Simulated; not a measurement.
Task: YN (rock salt, Fm-3m) is relaxed with PBE (plane waves, PAW). What lattice parameters of the conventional cell result?

Result: a = 4.906 Å.

Task: Is it a metal or does it have a gap at this level?

Result: A gap of 0.21 eV, indirect.

Measured, for comparison: a (Å) 4.877 [temperature not stated; as given in G. Soto, M.G. Moreno-Armenta, A. Reyes-Serrato, Computational Materials Science (2007), arXiv:cond-mat/0703568] against 4.906. The calculation is for a static lattice.

The PBE relaxation kept the symmetry of its start. The run is not spin-polarised. Scalar-relativistic: spin–orbit coupling is off unless named, which matters more the heavier the elements.

Potentials: the later of the program's two PAW sets.
